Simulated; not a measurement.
System: rock-salt SrS. Method: PBEsol (PAW).

Run with plane-wave cutoff 520 eV, 10×10×10 k mesh, Fermi–Dirac smearing 0.01 eV, scalar-relativistic PAW data made under PBE.

Energies at three volumes about the minimum:

| V (Å³/atom) | E − E_lowest (meV/atom) |
|---|---|
| 26.059 | 1.84 |
| 26.591 | 0.00 |
| 27.123 | 1.70 |

Task: Fit a parabola by hand: where is the minimum, what lattice constant follows, and what is the bulk modulus?

Result: Slopes: (0.00 − 1.84)/(26.591 − 26.059) = -3.459 and (1.70 − 0.00)/(27.123 − 26.591) = 3.195 meV/Å³. Curvature E″ = 2 × (3.195 − (-3.459))/(27.123 − 26.059) = 12.508 meV/Å⁶. From the middle of the first interval, the slope vanishes at V0 = 26.3250 − (-3.459)/12.508 = 26.602 Å³/atom. B = V0 E″ = 26.602 × 12.508 meV/Å³ × 0.1602 GPa per meV/Å³ = 53.3 GPa. With 8 atoms in the cube, a = (8 × 26.602)^(1/3) = 5.970 Å. The full Birch–Murnaghan fit to all volumes gives V0 = 26.592 Å³/atom and B0 = 53.2 GPa.

Measured, for comparison: lattice constant a 6.024 Å (temperature not stated, not corrected to a static lattice; as tabulated in Roshan et al. (2021), arXiv:2110.13857).
